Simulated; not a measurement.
Data sheet: Ta5Si3 (DFT)

Ta₅Si₃:
```xyz
16
Lattice="-3.2782 3.2782 5.9656 3.2782 -3.2782 5.9656 3.2782 3.2782 -5.9656" Properties=species:S:1:pos:R:3 pbc="T T T"
Ta     2.1985     1.0797    -1.7921
Ta     1.0797     2.1985     7.7577
Ta     2.1985    -1.0797     4.1735
Ta     1.0797     4.3579     1.7921
Ta     1.0797     2.1985     4.1735
Ta     2.1985     1.0797     1.7921
Ta     1.0797     4.3579    -1.7921
Ta     2.1985    -1.0797     7.7577
Ta     0.0000     0.0000     5.9656
Ta     0.0000     0.0000     0.0000
Si     4.1317     0.8535     0.0000
Si    -0.8535     2.4247     5.9656
Si     2.4247     0.8535     5.9656
Si     0.8535     2.4247     0.0000
Si     0.0000     0.0000     8.9485
Si     0.0000     0.0000     2.9828
```

Space group I4/mcm (No. 140); conventional cell a = 6.556 Å, b = 6.556 Å, c = 11.931 Å, α = 90.00°, β = 90.00°, γ = 90.00°.

Method: plane-wave PAW PBE. Geometry: relaxed at this level of theory. Other levels are named where they apply.

Cell and energy:

* **Volume per atom**: 16.03 Å³
* **Density**: 12.81 g/cm³
* **Formation energy from the elements (no fitted shifts)**: -0.62 eV/atom

Electronic structure:

Electronic character: metallic (no gap)
Density of states at the Fermi level: 0.36 states/eV per atom (mean over ±0.08 eV)

Measured values beside these (the calculation is for a static lattice, so differences also hold thermal and zero-point effects unless the basis says static lattice):

```tsv
quantity	measured	PBE	basis and source
ΔH_f (eV/atom)	-0.39	-0.62	room temperature; 298 K; as given in Amanda Wang, Ryan Kingsbury, Matthew McDermott et al., Scientific Reports (2021), doi:10.1038/s41598-021-94550-5
```

The workflow started from a Materials Project entry (that database holds measured and hypothetical structures alike); the Crystallography Open Database files this formula in space group No. 140, but the cells were not matched. Whether it is the stable phase at ambient conditions was not checked. Symmetry was held in the PBE relaxation; whether a distortion lowers the energy is not shown. No spin polarisation was allowed. The references are the lowest solids computed at this level, not always the standard phases. Spin–orbit coupling is left out wherever it is not named.

Potentials: the later of the program's two PAW sets.
